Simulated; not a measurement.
Problem. Ag (fcc (Cu type), Fm-3m) is relaxed with r²SCAN+D4 (plane waves, PAW). What lattice parameters of the conventional cell result?

Solution. a = 4.084 Å.

Measured, for comparison: a (Å) 4.062 [static lattice; 0 K; as given in Daniel Mejia-Rodriguez, S. B. Trickey, Physical review. B. (2018), arXiv:1807.09216] against 4.084. The calculation is for a static lattice.

Symmetry was held in the r²SCAN+D4 relaxation. The run is not spin-polarised. The pairwise dispersion correction was not fitted to metals.

Potentials: the later of the program's two PAW sets.
